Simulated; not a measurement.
Species: SiH$_{4}$, charge 0, singlet. SiH4 (silane, SMILES [SiH4]).
B3LYP-D3(BJ)/def2-TZVP minimum from the program:
```xyz
5

Si     0.0000     0.0000     0.0000
H      0.8756     0.8547     0.8331
H     -0.8222    -0.8655     0.8753
H     -0.8862     0.8545    -0.8220
H      0.8328    -0.8437    -0.8864
```

Quantity: enthalpy of formation at 298 K (by atomisation, with harmonic B3LYP-D3(BJ) thermal terms and the atoms' measured values of the G2/97 table; no spin-orbit terms), in kJ/mol. Open shells are spin-unrestricted; no spin-orbit coupling. CBS(X,Y): correlation extrapolated as X^-3, Hartree-Fock from the larger set (Q,5: extrapolated as (X+1)exp(-9√X)). A bracket is a step between two methods taken in the basis named. The functionals are non-relativistic, so their misses hold any scalar relativity. Double hybrids freeze cores in their MP2 part. '+ core + X2C': CCSD(T) terms for core correlation (cc-pwCVTZ, 1s frozen past Ne) and scalar relativity (cc-pVTZ-DK). Where a partner has so few electrons that a lower coupled-cluster level is exact, that level stands in.

Measured: 8.2 kcal/mol, 34.3 kJ/mol (G2/97 table in ASE (Curtiss et al.)); atomic spin-orbit terms, which the calculations lack, would raise the computed values. The table's measured heat of formation of the silicon atom is itself uncertain by several kJ/mol, which shifts all computed values alike, so misses of that size don't rank the levels.

Question: How far off this value is PBE/def2-TZVPD, in which direction, and which of these levels come nearer: B3LYP/def2-TZVPD, PBE0/def2-TZVPD, wB97M-V/def2-TZVPD, B2PLYP/def2-TZVPD, CCSD(T)/CBS(cc-pV(Q+d)Z,cc-pV(5+d)Z) + core + X2C?

Answer: PBE gives 70.6 kJ/mol, 36.3 kJ/mol above it. Errors of the others: B3LYP/def2-TZVPD -6.0; PBE0/def2-TZVPD 28.9; wB97M-V/def2-TZVPD -7.4; B2PLYP/def2-TZVPD 13.1; CCSD(T)/CBS(cc-pV(Q+d)Z,cc-pV(5+d)Z) + core + X2C -6.8; CCSD(T)/CBS(cc-pV(Q+d)Z,cc-pV(5+d)Z) + [CCSDT(Q) - CCSD(T)]/cc-pV(T+d)Z + [CCSDTQ - CCSDT(Q)]/cc-pV(D+d)Z + core + X2C -6.8 kJ/mol. Nearer than PBE: B3LYP/def2-TZVPD, PBE0/def2-TZVPD, wB97M-V/def2-TZVPD, B2PLYP/def2-TZVPD, CCSD(T)/CBS(cc-pV(Q+d)Z,cc-pV(5+d)Z) + core + X2C, CCSD(T)/CBS(cc-pV(Q+d)Z,cc-pV(5+d)Z) + [CCSDT(Q) - CCSD(T)]/cc-pV(T+d)Z + [CCSDTQ - CCSDT(Q)]/cc-pV(D+d)Z + core + X2C.
